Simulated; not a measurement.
Question: InS in space group Pnnm (No. 58; In on 4g, S on 4g) is relaxed with PBEsol (plane waves, PAW). What lattice parameters of the conventional cell result?

Answer: a = 4.377 Å, b = 10.681 Å, c = 3.950 Å.

Question: Give the free coordinates with the occupied sites.

Answer: In one choice of origin and axes:

```
atom  site  symmetry       x       y       z
----  ----  --------  ------  ------  ------
In      4g       ..m  0.1201  0.1201  0.0000
S       4g       ..m  0.0101  0.6504  0.0000
```

Question: Is it a metal or does it have a gap at this level?

Answer: A gap of 0.81 eV, indirect.

Measured, for comparison: gap (eV) 2.09 [optical gap; room temperature; as given in Pallavi Kushwaha, Anuradha Patra, E. Anjali et al., Optical Materials (2013), arXiv:1309.7485] against 0.81. The calculation is for a static lattice.

The first step of the workflow began from a Materials Project structure, measured or hypothetical; the Crystallography Open Database files this formula in space group No. 58, but the cells were not matched. Its standing as an ambient phase is unchecked. Symmetry was held in the PBEsol relaxation; its stability against distortions is not shown here. Spin–orbit coupling is left out wherever it is not named.

Potentials: the later of the program's two PAW sets.
